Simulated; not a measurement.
# Al2F+ (triplet): one geometry, many settings, part 2 of 2

Gaussian basis; the settings change from run to run.

### Step 9. CCSD(T) on ROHF/6-31G

Contents of in.yaml:

```yaml
crystal:
  periodic: [false, false, false]
  atoms:
    - {symbol: Al, position_ang: [0.000000, 0.000000, 2.107800]}
    - {symbol: Al, position_ang: [0.000000, 0.000000, -0.230400]}
    - {symbol: F, position_ang: [0.000000, 0.000000, -1.877400]}
basis:
  gaussian: {orbitals: 6-31G, point_charges: [{charge: 1.00, position_ang: [2.785, 0.850, -0.562]}]}
total_charge: 1
magnetization: {spin_polarized: false, initial_magnetization: 2}
correlation: {method: ccsd_t, electrons: all}
```

The run is started by

```
dft run in.yaml --threads 1 --pin off --events-out ev --progress --plain --max-ram 2393MiB
```

Log:

```text
Functional definition: HF
  name "HF"
  cite "Fock, Z. Phys. 61, 126 (1930) doi:10.1007/BF01340294"
  parent pbe
  exchange = exact_x
  correlation = 0
354 factors; integrals over basis functions are off by at most 1.3e-4 eV
mean field evaluation 1: about -15848.8839 eV, gradient 6.5e1 eV
mean field evaluation 2: about -15849.0284 eV, gradient 6.4e1 eV
mean field evaluation 4: about -15857.4194 eV, gradient 2.3e1 eV
mean field evaluation 8: about -15858.9731 eV, gradient 8.8e-1 eV
mean field evaluation 16: about -15858.9854 eV, gradient 3.1e-6 eV
mean field evaluation 32: about -15858.9033 eV, gradient 1.3e0 eV
mean field evaluation 64: about -15858.9510 eV, gradient 1.6e0 eV
mean field evaluation 96: about -15850.6663 eV, gradient 1.9e1 eV
mean field evaluation 128: about -15850.6977 eV, gradient 1.9e0 eV
mean field evaluation 160: about -15852.8707 eV, gradient 2.4e0 eV
mean field evaluation 192: about -15856.5823 eV, gradient 1.1e-1 eV
mean field evaluation 224: about -15849.2709 eV, gradient 1.8e1 eV
mean field evaluation 256: about -15854.0936 eV, gradient 9.2e-1 eV
mean field evaluation 288: about -15852.3550 eV, gradient 2.5e0 eV
mean field evaluation 320: about -15851.5348 eV, gradient 1.5e0 eV
mean field evaluation 352: about -15851.4923 eV, gradient 8.3e-1 eV
mean field evaluation 384: about -15850.3653 eV, gradient 3.0e0 eV
mean field evaluation 416: about -15858.3166 eV, gradient 2.1e-1 eV
mean field evaluation 448: about -15849.8740 eV, gradient 5.3e0 eV
mean field evaluation 480: about -15847.9465 eV, gradient 3.7e0 eV
mean field -15858.98538312 eV, -582.8069632234 hartree, gradient 3.1e-6 eV, S^2 2.000000; 10 other end points of the search recorded, 0 dependent functions left out
mean field evaluation 512: about -15858.6830 eV, gradient 1.3e0 eV
mean field evaluation 544: about -15851.5006 eV, gradient 1.5e1 eV
mean field evaluation 576: about -15852.1658 eV, gradient 2.8e0 eV
determinant -15858.98538312 eV, -582.8069632234 hartree, with singles and doubles -15863.97172478 eV, -582.9902078994 hartree
determinant -15858.31867789 eV, -582.7824622579 hartree, with singles and doubles -15863.31427889 eV, -582.9660472086 hartree
determinant -15856.58202128 eV, -582.7186413048 hartree, with singles and doubles -15861.60392667 eV, -582.9031929238 hartree
reference -15858.98538312 eV, -582.8069632234 hartree; 18, 16 occupied and 17, 19 virtual orbitals, 354 factors
second order -4.68666580 eV of doubles, -0.03301026 eV of singles
cycle   1  -4.98812468 eV  change   -1.8e-3 eV  update   1.9e-3
cycle   2  -4.98797021 eV  change    1.5e-4 eV  update   1.3e-3
cycle   3  -4.98825247 eV  change   -2.8e-4 eV  update   8.8e-4
cycle   4  -4.98859977 eV  change   -3.5e-4 eV  update   2.4e-4
cycle   5  -4.98896528 eV  change   -3.7e-4 eV  update   1.0e-4
cycle   6  -4.98901071 eV  change   -4.5e-5 eV  update   3.5e-5
cycle   7  -4.98903525 eV  change   -2.5e-5 eV  update   1.1e-5
perturbative correction -0.11601891 eV, -0.0042636164 hartree
Total energy: -15864.09043728 eV, -582.9945705035 hartree
```

Wall time 20 s (1 thread of Intel Xeon at 2.50GHz, shared host).

From the report: correlation -5.1051 eV; T1 0.018; largest double amplitude 0.08.

### Step 10. HF/6-31G

Contents of in.yaml:

```yaml
crystal:
  periodic: [false, false, false]
  atoms:
    - {symbol: Al, position_ang: [0.000000, 0.000000, 2.107800]}
    - {symbol: Al, position_ang: [0.000000, 0.000000, -0.230400]}
    - {symbol: F, position_ang: [0.000000, 0.000000, -1.877400]}
basis:
  gaussian: {orbitals: 6-31G}
total_charge: 1
magnetization: {spin_polarized: true, initial_magnetization: 2}
hamiltonian: {xc: hf, pseudopotentials: {relativity: scalar}}
output: {orbitals: {seedname: orbitals}}
```

Launched as before.

Log:

```text
Functional definition: HF
  name "HF"
  cite "Fock, Z. Phys. 61, 126 (1930) doi:10.1007/BF01340294"
  parent pbe
  exchange = exact_x
  correlation = 0
354 factors; integrals over basis functions are off by at most 1.3e-4 eV
mean field evaluation 1: about -15877.0051 eV, gradient 4.6e1 eV
mean field evaluation 2: about -15877.1433 eV, gradient 4.6e1 eV
mean field evaluation 4: about -15886.2436 eV, gradient 3.7e0 eV
mean field evaluation 8: about -15886.6314 eV, gradient 4.1e-1 eV
mean field evaluation 16: about -15886.6427 eV, gradient 2.3e-5 eV
mean field evaluation 32: about -15878.1282 eV, gradient 1.7e1 eV
mean field evaluation 64: about -15880.1419 eV, gradient 6.9e0 eV
mean field evaluation 96: about -15886.6415 eV, gradient 5.6e-1 eV
mean field -15886.64273779 eV, -583.8233522606 hartree, gradient 2.3e-5 eV, S^2 2.006442; 1 other end points of the search recorded, 0 dependent functions left out
reference -15886.64273779 eV, -583.8233522606 hartree; 18, 16 occupied and 17, 19 virtual orbitals, 354 factors
Total energy: -15886.64273779 eV, -583.8233522606 hartree
Relativity: scalar
```

Run time: 2.2 s. Hardware: 1 thread of Intel Xeon at 2.50GHz, shared host.

From the report: ⟨S²⟩ of the determinant 2.006 (pure triplet: 2.00).

### Step 11. All runs side by side

Where basis and cores are those of an earlier UCCSDT(Q)/cc-pVDZ run (-15872.6143 eV), and the state is the same kind, the miss against it is given. † marks a result that the program doubts.

| level | correlated | functions | energy (eV) | from UCCSDT(Q) (meV) | time |
| --- | --- | --- | --- | --- | --- |
| MRCISD+Q(6,4)/6-31G † | outside noble gas | 35 | -15867.4897 |  | 4.2 s |
| NEVPT2(12,7)/cc-pVDZ (mean of several states, relativity set) | outside noble gas | 50 | -15891.1450 |  | 11 s |
| CCSD/STO-3G (on r2SCAN orbitals) | valence | 23 | -15671.6394 |  | 8 s |
| CCSD(T) on ROHF/cc-pVDZ | outside noble gas | 50 | -15872.5688 | 45.6 | 10 s |
| MP2 on ROHF/cc-pVDZ | outside noble gas | 50 | -15871.9615 | 652.8 | 15 s |
| NEVPT2(2,5)/STO-3G (mean of several states) | valence | 23 | -15670.0031 |  | 9.5 s |
| CCSD on ROHF/cc-pVDZ | valence | 50 | -15872.4034 | 210.9 | 29 s |
| CCSD(T) on ROHF/6-31G (beside a point charge) | all | 35 | -15864.0904 |  | 20 s |
| HF/6-31G (relativity set) |  | 35 | -15886.6427 |  | 2.2 s |

### Step 12. Summary of results

What follows sums up all 2 parts.

| quantity | value |
| --- | --- |
| runs | 9 |
| quickest | HF/6-31G (relativity set), 2.2 s |
| slowest | CCSD on ROHF/cc-pVDZ, 29 s |

What this shows: Total energies in different bases, with other cores or another treatment of relativity can't be set against each other. CCSD on ROHF/cc-pVDZ took 13 times as long as HF/6-31G (relativity set); the jobs differ in more than the method. Among the correlated runs with a miss given, it spans +46 to +653 meV.
